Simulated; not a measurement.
# Na2− (doublet): PBE, r2SCAN over a scan of the distance Na1–Na2, aug-cc-pVTZ

Aim: run Na2− (doublet) with these functionals over a scan of the distance Na1–Na2, and hold them against the top wave-function level at the same points.

The runs use an electronic-structure code, Gaussian basis; aug-cc-pVTZ, all electrons in the functionals.

Plan: PBE, r2SCAN, at 2.835 Å; 3.169 Å; 3.539 Å; 3.798 Å; 4.247 Å; 4.947 Å; 5.679 Å; 6.610 Å; 7.895 Å; 9.443 Å; 12.288 Å.

51 further runs of the same task are left out: 22 for a known fault of the program, 25 that didn't finish, 4 set aside as unsound or not needed. Runs told in other sessions of the task aren't counted.

## (1) The geometry

The geometry derives from a PBE0/def2-TZVPD stationary point (not a proven minimum). One bond is set to the value named and the two fragments are kept rigid.

2 atoms, charge -1, spin multiplicity 2.

Atoms are counted from 1 here; the program's logs count them from 0.

No contacts short enough for the rule that draws bonds.

No dispersion term is added.

The geometry shown and the zero of energy belong to the point 3.539 Å. The yardstick, FCI, and other wave-function levels (R restricted, U unrestricted, valence and pair active spaces) come from earlier runs.

## (2) PBE, 2.835 Å

in.yaml reads:

```yaml
crystal:
  periodic: [false, false, false]
  atoms:
    - {symbol: Na, position_ang: [0.000000, 0.000000, 0.000000]}
    - {symbol: Na, position_ang: [0.000000, 0.000000, 2.835000]}
basis:
  gaussian: {orbitals: aug-cc-pVTZ}
total_charge: -1
magnetization: {spin_polarized: true, initial_magnetization: 1}
hamiltonian: {xc: {name: PBE}}
output: {orbitals: {seedname: orbitals}}
```

Launch:

```console
> dft run in.yaml --threads 1 --pin off --events-out ev --progress --plain --max-ram 2393MiB
```

What it wrote:

```text
Functional definition: PBE
  name "PBE"
  cite "Perdew, Burke & Ernzerhof, Phys. Rev. Lett. 77, 3865 (1996) doi:10.1103/PhysRevLett.77.3865"
  parent pbe
  parameter kappa = 0.804
  parameter beta = 0.06672455060314922
  exchange = pbe_x(kappa = kappa, mu = beta*pi^2/3)
  correlation = pbe_c(beta = beta)
630 factors; their error is unknown
mean field evaluation 1: about -8826.6037 eV, gradient 3.1e0 eV
mean field evaluation 2: about -8826.6359 eV, gradient 1.9e0 eV
mean field evaluation 4: about -8826.6832 eV, gradient 1.1e-1 eV
mean field evaluation 8: about -8826.6658 eV, gradient 8.9e-3 eV
mean field evaluation 16: about -8826.6658 eV, gradient 8.9e-5 eV
mean field evaluation 32: about -8826.1628 eV, gradient 1.2e0 eV
mean field evaluation 64: about -8826.2628 eV, gradient 3.4e-1 eV
mean field evaluation 96: about -8826.1880 eV, gradient 1.4e0 eV
mean field evaluation 128: about -8826.2302 eV, gradient 2.2e0 eV
mean field -8826.66578996 eV, -324.3739848520 hartree, gradient 1.1e-5 eV, S^2 0.771710; 18 other end points of the search recorded, 0 dependent functions left out
reference -8826.66583012 eV, -324.3739863279 hartree; 12, 11 occupied and 88, 89 virtual orbitals, 630 factors
Total energy: -8826.66583012 eV, -324.3739863279 hartree
```

Wall time 51 s (1 thread of Arm Neoverse V1, shared host).

From the report: ⟨S²⟩ of the determinant 0.772 (pure doublet: 0.75).

## (3) PBE, 3.169 Å

Edit in.yaml of step 2 so:

```diff
@@ -4,3 +4,3 @@
     - {symbol: Na, position_ang: [0.000000, 0.000000, 0.000000]}
-    - {symbol: Na, position_ang: [0.000000, 0.000000, 2.835000]}
+    - {symbol: Na, position_ang: [0.000000, 0.000000, 3.169000]}
 basis:
```

The command is unchanged.

What it wrote, shortened:

```text
Functional definition: PBE
  name "PBE"
  cite "Perdew, Burke & Ernzerhof, Phys. Rev. Lett. 77, 3865 (1996) doi:10.1103/PhysRevLett.77.3865"
  parent pbe
[...]
630 factors; their error is unknown
[...]
mean field -8826.78316811 eV, -324.3782984196 hartree, gradient 1.8e-6 eV, S^2 0.778398; 18 other end points of the search recorded, 0 dependent functions left out
reference -8826.78321136 eV, -324.3783000088 hartree; 12, 11 occupied and 88, 89 virtual orbitals, 630 factors
Total energy: -8826.78321136 eV, -324.3783000088 hartree
```

It took 49 s on 1 thread of Arm Neoverse V1, shared host.

From the report: ⟨S²⟩ of the determinant 0.778 (pure doublet: 0.75).

## (4) PBE, 3.539 Å

Edit in.yaml of step 3 so:

```diff
@@ -4,3 +4,3 @@
     - {symbol: Na, position_ang: [0.000000, 0.000000, 0.000000]}
-    - {symbol: Na, position_ang: [0.000000, 0.000000, 3.169000]}
+    - {symbol: Na, position_ang: [0.000000, 0.000000, 3.538800]}
 basis:
```

The command is unchanged.

What it wrote, shortened:

```text
Functional definition: PBE
  name "PBE"
  cite "Perdew, Burke & Ernzerhof, Phys. Rev. Lett. 77, 3865 (1996) doi:10.1103/PhysRevLett.77.3865"
  parent pbe
[...]
630 factors; their error is unknown
[...]
mean field -8826.80813214 eV, -324.3792158307 hartree, gradient 9.4e-6 eV, S^2 0.786172; 17 other end points of the search recorded, 0 dependent functions left out
reference -8826.80817835 eV, -324.3792175288 hartree; 12, 11 occupied and 88, 89 virtual orbitals, 630 factors
Total energy: -8826.80817835 eV, -324.3792175288 hartree
```

Wall time 45 s (1 thread of Arm Neoverse V1, shared host).

From the report: ⟨S²⟩ of the determinant 0.786 (pure doublet: 0.75).

## (5) PBE, 3.798 Å

Edit in.yaml of step 4 so:

```diff
@@ -4,3 +4,3 @@
     - {symbol: Na, position_ang: [0.000000, 0.000000, 0.000000]}
-    - {symbol: Na, position_ang: [0.000000, 0.000000, 3.538800]}
+    - {symbol: Na, position_ang: [0.000000, 0.000000, 3.798000]}
 basis:
```

The command is unchanged.

What it wrote:

```text
Functional definition: PBE
  name "PBE"
  cite "Perdew, Burke & Ernzerhof, Phys. Rev. Lett. 77, 3865 (1996) doi:10.1103/PhysRevLett.77.3865"
  parent pbe
  parameter kappa = 0.804
  parameter beta = 0.06672455060314922
  exchange = pbe_x(kappa = kappa, mu = beta*pi^2/3)
  correlation = pbe_c(beta = beta)
630 factors; their error is unknown
mean field evaluation 1: about -8826.7364 eV, gradient 2.7e0 eV
mean field evaluation 2: about -8826.7733 eV, gradient 1.5e0 eV
mean field evaluation 4: about -8826.8080 eV, gradient 1.0e-1 eV
mean field evaluation 8: about -8826.7913 eV, gradient 3.3e-3 eV
mean field evaluation 16: about -8826.0571 eV, gradient 1.3e0 eV
mean field evaluation 32: about -8826.1222 eV, gradient 1.2e-5 eV
mean field evaluation 64: about -8826.1433 eV, gradient 4.5e-1 eV
mean field evaluation 96: about -8826.7181 eV, gradient 6.8e-1 eV
mean field -8826.79127099 eV, -324.3785961949 hartree, gradient 1.1e-5 eV, S^2 0.791182; 14 other end points of the search recorded, 0 dependent functions left out
reference -8826.79131809 eV, -324.3785979259 hartree; 12, 11 occupied and 88, 89 virtual orbitals, 630 factors
Total energy: -8826.79131809 eV, -324.3785979259 hartree
```

It took 29 s on 1 thread of Arm Neoverse V1, shared host.

From the report: ⟨S²⟩ of the determinant 0.791 (pure doublet: 0.75).

From 3.539 Å: +0.017 eV.

## (6) PBE, 4.247 Å

Edit in.yaml of step 5 so:

```diff
@@ -4,3 +4,3 @@
     - {symbol: Na, position_ang: [0.000000, 0.000000, 0.000000]}
-    - {symbol: Na, position_ang: [0.000000, 0.000000, 3.798000]}
+    - {symbol: Na, position_ang: [0.000000, 0.000000, 4.247000]}
 basis:
```

The command is unchanged.

What it wrote, shortened:

```text
Functional definition: PBE
  name "PBE"
  cite "Perdew, Burke & Ernzerhof, Phys. Rev. Lett. 77, 3865 (1996) doi:10.1103/PhysRevLett.77.3865"
  parent pbe
[...]
630 factors; their error is unknown
[...]
mean field -8826.73368714 eV, -324.3764800273 hartree, gradient 1.6e-5 eV, S^2 0.797752; 14 other end points of the search recorded, 0 dependent functions left out
reference -8826.73373450 eV, -324.3764817680 hartree; 12, 11 occupied and 88, 89 virtual orbitals, 630 factors
Total energy: -8826.73373450 eV, -324.3764817680 hartree
```

It took 37 s on 1 thread of Arm Neoverse V1, shared host.

From the report: ⟨S²⟩ of the determinant 0.798 (pure doublet: 0.75).

From 3.539 Å: +0.074 eV.

## (7) PBE, 4.947 Å

Edit in.yaml of step 6 so:

```diff
@@ -4,3 +4,3 @@
     - {symbol: Na, position_ang: [0.000000, 0.000000, 0.000000]}
-    - {symbol: Na, position_ang: [0.000000, 0.000000, 4.247000]}
+    - {symbol: Na, position_ang: [0.000000, 0.000000, 4.947000]}
 basis:
```

The command is unchanged.

What it wrote, shortened:

```text
Functional definition: PBE
  name "PBE"
  cite "Perdew, Burke & Ernzerhof, Phys. Rev. Lett. 77, 3865 (1996) doi:10.1103/PhysRevLett.77.3865"
  parent pbe
[...]
630 factors; their error is unknown
[...]
mean field -8826.63226371 eV, -324.3727527853 hartree, gradient 2.5e-5 eV, S^2 0.799948; 15 other end points of the search recorded, 0 dependent functions left out
reference -8826.63231216 eV, -324.3727545657 hartree; 12, 11 occupied and 88, 89 virtual orbitals, 630 factors
Total energy: -8826.63231216 eV, -324.3727545657 hartree
```

It took 36 s on 1 thread of Arm Neoverse V1, shared host.

From the report: ⟨S²⟩ of the determinant 0.800 (pure doublet: 0.75).

From 3.539 Å: +0.176 eV.

## (8) PBE, 5.679 Å

Edit in.yaml of step 7 so:

```diff
@@ -4,3 +4,3 @@
     - {symbol: Na, position_ang: [0.000000, 0.000000, 0.000000]}
-    - {symbol: Na, position_ang: [0.000000, 0.000000, 4.947000]}
+    - {symbol: Na, position_ang: [0.000000, 0.000000, 5.679000]}
 basis:
```

Same command.

What it wrote:

```text
Functional definition: PBE
  name "PBE"
  cite "Perdew, Burke & Ernzerhof, Phys. Rev. Lett. 77, 3865 (1996) doi:10.1103/PhysRevLett.77.3865"
  parent pbe
  parameter kappa = 0.804
  parameter beta = 0.06672455060314922
  exchange = pbe_x(kappa = kappa, mu = beta*pi^2/3)
  correlation = pbe_c(beta = beta)
630 factors; their error is unknown
mean field evaluation 1: about -8826.5072 eV, gradient 2.5e0 eV
mean field evaluation 2: about -8826.5314 eV, gradient 1.3e0 eV
mean field evaluation 4: about -8826.5665 eV, gradient 9.0e-2 eV
mean field evaluation 8: about -8826.5503 eV, gradient 4.6e-3 eV
mean field evaluation 16: about -8826.1381 eV, gradient 1.1e0 eV
mean field evaluation 32: about -8826.3978 eV, gradient 1.7e0 eV
mean field evaluation 64: about -8825.2402 eV, gradient 1.8e0 eV
mean field evaluation 96: about -8825.4287 eV, gradient 5.9e-1 eV
mean field -8826.55031657 eV, -324.3697412833 hartree, gradient 1.0e-5 eV, S^2 0.791353; 11 other end points of the search recorded, 0 dependent functions left out
reference -8826.55036665 eV, -324.3697431236 hartree; 12, 11 occupied and 88, 89 virtual orbitals, 630 factors
Total energy: -8826.55036665 eV, -324.3697431236 hartree
```

Wall time 27 s (1 thread of Arm Neoverse V1, shared host).

From the report: ⟨S²⟩ of the determinant 0.791 (pure doublet: 0.75).

From 3.539 Å: +0.258 eV.

## (9) PBE, 6.610 Å

Edit in.yaml of step 8 so:

```diff
@@ -4,3 +4,3 @@
     - {symbol: Na, position_ang: [0.000000, 0.000000, 0.000000]}
-    - {symbol: Na, position_ang: [0.000000, 0.000000, 5.679000]}
+    - {symbol: Na, position_ang: [0.000000, 0.000000, 6.610000]}
 basis:
```

Launched as before.

What it wrote, shortened:

```text
Functional definition: PBE
  name "PBE"
  cite "Perdew, Burke & Ernzerhof, Phys. Rev. Lett. 77, 3865 (1996) doi:10.1103/PhysRevLett.77.3865"
  parent pbe
[...]
630 factors; their error is unknown
[...]
mean field -8826.49243480 eV, -324.3676141674 hartree, gradient 4.1e-6 eV, S^2 0.773351; 13 other end points of the search recorded, 0 dependent functions left out
reference -8826.49248663 eV, -324.3676160723 hartree; 12, 11 occupied and 88, 89 virtual orbitals, 630 factors
Total energy: -8826.49248663 eV, -324.3676160723 hartree
```

Wall time 29 s (1 thread of Arm Neoverse V1, shared host).

From the report: ⟨S²⟩ of the determinant 0.773 (pure doublet: 0.75).

From 3.539 Å: +0.316 eV.

## (10) PBE, 7.895 Å

Edit in.yaml of step 9 so:

```diff
@@ -4,3 +4,3 @@
     - {symbol: Na, position_ang: [0.000000, 0.000000, 0.000000]}
-    - {symbol: Na, position_ang: [0.000000, 0.000000, 6.610000]}
+    - {symbol: Na, position_ang: [0.000000, 0.000000, 7.895000]}
 basis:
```

Same command.

What it wrote:

```text
Functional definition: PBE
  name "PBE"
  cite "Perdew, Burke & Ernzerhof, Phys. Rev. Lett. 77, 3865 (1996) doi:10.1103/PhysRevLett.77.3865"
  parent pbe
  parameter kappa = 0.804
  parameter beta = 0.06672455060314922
  exchange = pbe_x(kappa = kappa, mu = beta*pi^2/3)
  correlation = pbe_c(beta = beta)
630 factors; their error is unknown
mean field evaluation 1: about -8826.4616 eV, gradient 2.3e0 eV
mean field evaluation 2: about -8826.4799 eV, gradient 1.0e0 eV
mean field evaluation 4: about -8826.4933 eV, gradient 6.0e-2 eV
mean field evaluation 8: about -8826.4759 eV, gradient 4.1e-3 eV
mean field evaluation 16: about -8826.4759 eV, gradient 3.8e-5 eV
mean field evaluation 32: about -8826.3940 eV, gradient 1.4e-1 eV
mean field evaluation 64: about -8825.2640 eV, gradient 1.8e0 eV
mean field evaluation 96: about -8826.3971 eV, gradient 3.3e-2 eV
mean field -8826.47590105 eV, -324.3670065634 hartree, gradient 3.0e-6 eV, S^2 0.756826; 12 other end points of the search recorded, 0 dependent functions left out
reference -8826.47595570 eV, -324.3670085715 hartree; 12, 11 occupied and 88, 89 virtual orbitals, 630 factors
Total energy: -8826.47595570 eV, -324.3670085715 hartree
```

Wall time 28 s (1 thread of Arm Neoverse V1, shared host).

From the report: ⟨S²⟩ of the determinant 0.757 (pure doublet: 0.75).

From 3.539 Å: +0.332 eV.

## (11) PBE, 9.443 Å

Edit in.yaml of step 10 so:

```diff
@@ -4,3 +4,3 @@
     - {symbol: Na, position_ang: [0.000000, 0.000000, 0.000000]}
-    - {symbol: Na, position_ang: [0.000000, 0.000000, 7.895000]}
+    - {symbol: Na, position_ang: [0.000000, 0.000000, 9.443000]}
 basis:
```

Launched as before.

What it wrote:

```text
Functional definition: PBE
  name "PBE"
  cite "Perdew, Burke & Ernzerhof, Phys. Rev. Lett. 77, 3865 (1996) doi:10.1103/PhysRevLett.77.3865"
  parent pbe
  parameter kappa = 0.804
  parameter beta = 0.06672455060314922
  exchange = pbe_x(kappa = kappa, mu = beta*pi^2/3)
  correlation = pbe_c(beta = beta)
630 factors; their error is unknown
mean field evaluation 1: about -8826.4928 eV, gradient 2.3e0 eV
mean field evaluation 2: about -8826.5097 eV, gradient 9.3e-1 eV
mean field evaluation 4: about -8826.5169 eV, gradient 1.2e-1 eV
mean field evaluation 8: about -8826.4997 eV, gradient 4.2e-2 eV
mean field evaluation 16: about -8826.4998 eV, gradient 1.2e-5 eV
mean field evaluation 32: about -8825.0368 eV, gradient 1.2e0 eV
mean field evaluation 64: about -8826.4998 eV, gradient 1.8e-5 eV
mean field evaluation 96: about -8825.8780 eV, gradient 2.0e0 eV
mean field -8826.49977710 eV, -324.3678839919 hartree, gradient 8.7e-6 eV, S^2 0.752216; 7 other end points of the search recorded, 0 dependent functions left out
reference -8826.49983621 eV, -324.3678861642 hartree; 12, 11 occupied and 88, 89 virtual orbitals, 630 factors
Total energy: -8826.49983621 eV, -324.3678861642 hartree
```

Run time: 15 s. Hardware: 1 thread of Arm Neoverse V1, shared host.

From the report: ⟨S²⟩ of the determinant 0.752 (pure doublet: 0.75).

From 3.539 Å: +0.308 eV.

## (12) PBE, 12.288 Å

Edit in.yaml of step 11 so:

```diff
@@ -4,3 +4,3 @@
     - {symbol: Na, position_ang: [0.000000, 0.000000, 0.000000]}
-    - {symbol: Na, position_ang: [0.000000, 0.000000, 9.443000]}
+    - {symbol: Na, position_ang: [0.000000, 0.000000, 12.288000]}
 basis:
```

Launched as before.

What it wrote:

```text
Functional definition: PBE
  name "PBE"
  cite "Perdew, Burke & Ernzerhof, Phys. Rev. Lett. 77, 3865 (1996) doi:10.1103/PhysRevLett.77.3865"
  parent pbe
  parameter kappa = 0.804
  parameter beta = 0.06672455060314922
  exchange = pbe_x(kappa = kappa, mu = beta*pi^2/3)
  correlation = pbe_c(beta = beta)
630 factors; their error is unknown
mean field evaluation 1: about -8826.5581 eV, gradient 2.2e0 eV
mean field evaluation 2: about -8826.5737 eV, gradient 8.6e-1 eV
mean field evaluation 4: about -8826.4507 eV, gradient 1.4e0 eV
mean field evaluation 8: about -8826.5781 eV, gradient 7.2e-3 eV
mean field evaluation 16: about -8825.2958 eV, gradient 1.5e0 eV
mean field evaluation 32: about -8825.0777 eV, gradient 1.3e0 eV
mean field evaluation 64: about -8825.0975 eV, gradient 1.2e0 eV
mean field -8826.56025496 eV, -324.3701065123 hartree, gradient 1.8e-5 eV, S^2 0.751344; 7 other end points of the search recorded, 0 dependent functions left out
reference -8826.56032288 eV, -324.3701090083 hartree; 12, 11 occupied and 88, 89 virtual orbitals, 630 factors
Total energy: -8826.56032288 eV, -324.3701090083 hartree
```

Run time: 13 s. Hardware: 1 thread of Arm Neoverse V1, shared host.

From the report: ⟨S²⟩ of the determinant 0.751 (pure doublet: 0.75).

From 3.539 Å: +0.248 eV.

## (13) r2SCAN, 2.835 Å

in.yaml reads:

```yaml
crystal:
  periodic: [false, false, false]
  atoms:
    - {symbol: Na, position_ang: [0.000000, 0.000000, 0.000000]}
    - {symbol: Na, position_ang: [0.000000, 0.000000, 2.835000]}
basis:
  gaussian: {orbitals: aug-cc-pVTZ}
total_charge: -1
magnetization: {spin_polarized: true, initial_magnetization: 1}
hamiltonian: {xc: {name: r2SCAN}}
output: {forces: true}
```

Launched as before.

What it wrote, shortened:

```text
Functional definition: r2SCAN
  name "r2SCAN"
  cite "Furness, Kaplan, Ning, Perdew & Sun, J. Phys. Chem. Lett. 11, 8208 (2020) doi:10.1021/acs.jpclett.0c02405"
  cite "Furness, Kaplan, Ning, Perdew & Sun, J. Phys. Chem. Lett. 11, 9248 (2020) doi:10.1021/acs.jpclett.0c03077"
  parent r2scan
[...]
630 factors; their error is unknown
[...]
mean field -8831.09459059 eV, -324.5367402734 hartree, gradient 7.4e-7 eV, S^2 0.803755; 16 other end points of the search recorded, 0 dependent functions left out
[...]
reference -8831.09496461 eV, -324.5367540181 hartree; 12, 11 occupied and 88, 89 virtual orbitals, 630 factors
Total energy: -8831.09496461 eV, -324.5367540181 hartree
Atom 0 at     0.000000     0.000000     0.000000 Å, force    -0.000000    -0.000000    -0.642177 eV/Å
Atom 1 at     0.000000     0.000000     2.835000 Å, force     0.000000    -0.000000     0.642177 eV/Å
Dipole moment:    -0.000000     0.000000     0.000734 e Å
```

Run time: 2.5 min. Hardware: 1 thread of Arm Neoverse V1, shared host; peak memory 0.29 GiB.

From the report: ⟨S²⟩ of the determinant 0.804 (pure doublet: 0.75).

## (14) r2SCAN, 3.169 Å

in.yaml reads:

```yaml
crystal:
  periodic: [false, false, false]
  atoms:
    - {symbol: Na, position_ang: [0.000000, 0.000000, 0.000000]}
    - {symbol: Na, position_ang: [0.000000, 0.000000, 3.169000]}
basis:
  gaussian: {orbitals: aug-cc-pVTZ}
total_charge: -1
magnetization: {spin_polarized: true, initial_magnetization: 1}
hamiltonian: {xc: {name: r2SCAN}}
```

The command is unchanged.

What it wrote, shortened:

```text
Functional definition: r2SCAN
  name "r2SCAN"
  cite "Furness, Kaplan, Ning, Perdew & Sun, J. Phys. Chem. Lett. 11, 8208 (2020) doi:10.1021/acs.jpclett.0c02405"
  cite "Furness, Kaplan, Ning, Perdew & Sun, J. Phys. Chem. Lett. 11, 9248 (2020) doi:10.1021/acs.jpclett.0c03077"
  parent r2scan
[...]
630 factors; their error is unknown
[...]
mean field -8831.23761665 eV, -324.5419963840 hartree, gradient 1.3e-5 eV, S^2 0.818175; 12 other end points of the search recorded, 0 dependent functions left out
reference -8831.23792353 eV, -324.5420076616 hartree; 12, 11 occupied and 88, 89 virtual orbitals, 630 factors
Total energy: -8831.23792353 eV, -324.5420076616 hartree
```

Wall time 1.7 min (1 thread of Arm Neoverse V1, shared host); peak memory 0.3 GiB.

From the report: ⟨S²⟩ of the determinant 0.818 (pure doublet: 0.75).

## (15) r2SCAN, 3.539 Å

Edit in.yaml of step 14 so:

```diff
@@ -4,3 +4,3 @@
     - {symbol: Na, position_ang: [0.000000, 0.000000, 0.000000]}
-    - {symbol: Na, position_ang: [0.000000, 0.000000, 3.169000]}
+    - {symbol: Na, position_ang: [0.000000, 0.000000, 3.538800]}
 basis:
```

The command is unchanged.

What it wrote, shortened:

```text
Functional definition: r2SCAN
  name "r2SCAN"
  cite "Furness, Kaplan, Ning, Perdew & Sun, J. Phys. Chem. Lett. 11, 8208 (2020) doi:10.1021/acs.jpclett.0c02405"
  cite "Furness, Kaplan, Ning, Perdew & Sun, J. Phys. Chem. Lett. 11, 9248 (2020) doi:10.1021/acs.jpclett.0c03077"
  parent r2scan
[...]
630 factors; their error is unknown
[...]
mean field -8831.28143696 eV, -324.5436067506 hartree, gradient 1.2e-5 eV, S^2 0.837344; 15 other end points of the search recorded, 0 dependent functions left out
reference -8831.28170741 eV, -324.5436166896 hartree; 12, 11 occupied and 88, 89 virtual orbitals, 630 factors
Total energy: -8831.28170741 eV, -324.5436166896 hartree
```

Wall time 89 s (1 thread of Arm Neoverse V1, shared host); peak memory 0.28 GiB.

From the report: ⟨S²⟩ of the determinant 0.837 (pure doublet: 0.75).

## (16) r2SCAN, 3.798 Å

in.yaml reads:

```yaml
crystal:
  periodic: [false, false, false]
  atoms:
    - {symbol: Na, position_ang: [0.000000, 0.000000, 0.000000]}
    - {symbol: Na, position_ang: [0.000000, 0.000000, 3.798000]}
basis:
  gaussian: {orbitals: aug-cc-pVTZ}
total_charge: -1
magnetization: {spin_polarized: true, initial_magnetization: 1}
hamiltonian: {xc: {name: r2SCAN}}
output: {forces: true}
```

The command is unchanged.

What it wrote, shortened:

```text
Functional definition: r2SCAN
  name "r2SCAN"
  cite "Furness, Kaplan, Ning, Perdew & Sun, J. Phys. Chem. Lett. 11, 8208 (2020) doi:10.1021/acs.jpclett.0c02405"
  cite "Furness, Kaplan, Ning, Perdew & Sun, J. Phys. Chem. Lett. 11, 9248 (2020) doi:10.1021/acs.jpclett.0c03077"
  parent r2scan
[...]
630 factors; their error is unknown
[...]
mean field -8831.27346886 eV, -324.5433139286 hartree, gradient 2.1e-5 eV, S^2 0.853145; 15 other end points of the search recorded, 0 dependent functions left out
[...]
reference -8831.27372962 eV, -324.5433235113 hartree; 12, 11 occupied and 88, 89 virtual orbitals, 630 factors
Total energy: -8831.27372962 eV, -324.5433235113 hartree
Atom 0 at     0.000000     0.000000     0.000000 Å, force     0.000000    -0.000000     0.069072 eV/Å
Atom 1 at     0.000000     0.000000     3.798000 Å, force     0.000000    -0.000000    -0.069072 eV/Å
Dipole moment:     0.000000    -0.000000     0.000000 e Å
```

Run time: 90 s. Hardware: 1 thread of Arm Neoverse V1, shared host; peak memory 0.28 GiB.

From the report: ⟨S²⟩ of the determinant 0.853 (pure doublet: 0.75).

From 3.539 Å: +0.008 eV.

[end of part 1 of 2]
